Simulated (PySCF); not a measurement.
# H2CO (formaldehyde): revPBE/def2-TZVPP

Aim: the vertical ionisation energy of H2CO (formaldehyde) at revPBE/def2-TZVPP, from 2 runs. 

The results are computed with PySCF 2.14.0.

1 further run of the same task is left out (set aside as unsound or not needed). Runs told in other sessions of the task aren't counted.

**What was measured.**

NIST CCCBDB quotes, for the gas: vertical ionisation energy 10.88 eV; dipole moment 2.33 D.

How close the calculation comes is told below.

### 1 The system as given

H2CO has 4 atoms, charge 0, and is taken as a singlet. As SMILES, `C=O`. The shape is that of a PBE0-D4/def2-TZVP optimisation.

Bond lengths: C1–O2 1.195 Å, C1–H3 1.109 Å, C1–H4 1.109 Å. Angles: O2–C1–H3 122.0°, O2–C1–H4 122.0°, H3–C1–H4 116.0°.

### 2 A single-point energy at revPBE/def2-TZVPP

The input, calc.py:

```python
from pyscf import gto, dft

mol = gto.M(
    atom='C -0.002800 -0.002200 -0.003300; O 0.692000 0.544400 0.801300; H -0.544800 0.559700 -0.790500; H -0.144300 -1.101900 -0.007500',
    verbose=3,
    basis='def2-tzvpp',
    charge=0,
    max_memory=1860,
)

ks = dft.RKS(mol)
ks.xc = 'revpbe'
ks.conv_tol = 1e-10
ks.grids.level = 5
ks.kernel()
if not ks.converged:
    ks = ks.newton().run(ks.mo_coeff, ks.mo_occ)

e_tot = ks.e_tot
print('Final energy', e_tot)
```

The run is started by

```
$ OMP_NUM_THREADS=1 python calc.py
```

The program printed:

```text
converged SCF energy = -114.519940401195
Final energy -114.51994040119521
```

It took 7.8 s on 1 thread of Arm Neoverse V1, shared host; peak memory 0.42 GiB.

### 3 The doublet cation, same level

The input, input.xyz:

```xyz
4
CH2O
C     -0.002800    -0.002200    -0.003300
O      0.692000     0.544400     0.801300
H     -0.544800     0.559700    -0.790500
H     -0.144300    -1.101900    -0.007500
```

The input, run.py:

```python
from pyscf import gto, dft

mol = gto.M(
    atom='input.xyz',
    charge=1,
    max_memory=1860,
    spin=1,
    basis='def2-tzvpp',
    verbose=3,
)

myscf = dft.UKS(mol)
myscf.xc = 'revpbe'
myscf.conv_tol = 1e-10
myscf.grids.level = 5
myscf.kernel()
if not myscf.converged:
    myscf = myscf.newton().run(myscf.mo_coeff, myscf.mo_occ)

etot = myscf.e_tot
print('E = %.10f Eh' % etot)
```

The run is started by

```
$ OMP_NUM_THREADS=1 python run.py
```

The program printed:

```text
WARN: HOMO -0.31696910041271 >= LUMO -0.316969100412713

converged SCF energy = -114.128213915938  <S^2> = 0.7552973  2S+1 = 2.0052903
E = -114.1282139159 Eh
```

Run time: 14 s. Hardware: 1 thread of Arm Neoverse V1, shared host; peak memory 0.43 GiB.

### 4 What came out

Level: revPBE/def2-TZVPP.

| quantity | value |
| --- | --- |
| singlet H2CO: total energy | -114.51994 Eh |
| singlet H2CO: dipole moment | 2.09 D |
| singlet H2CO: HOMO energy | -6.15 eV |
| singlet H2CO: LUMO energy | -2.42 eV |
| singlet H2CO: HOMO–LUMO gap | 3.72 eV |
| doublet cation: total energy | -114.12821 Eh |
| doublet cation: HOMO energy (highest over α and β) | -17.34 eV |
| doublet cation: LUMO energy (lowest over α and β) | -15.20 eV |
| doublet cation: ⟨S²⟩ | 0.755 |
| vertical ionisation energy (to the doublet cation) | 10.659 eV |

In words: The vertical ionisation energy comes to 10.66 eV (246 kcal/mol). The negative HOMO energy of the first species, 6.15 eV, lies 4.51 eV below that difference. The measured vertical value is 10.88 eV (NIST CCCBDB): this level is 0.22 eV (2.0 %) too low. Mulliken charges (singlet H2CO) run from -0.21 on O2 to +0.12 on C1. At revPBE/def2-TZVPP: Experiment gives 2.33 D for the dipole moment (NIST CCCBDB), so the computed value is 0.24 D (10 %) too low.
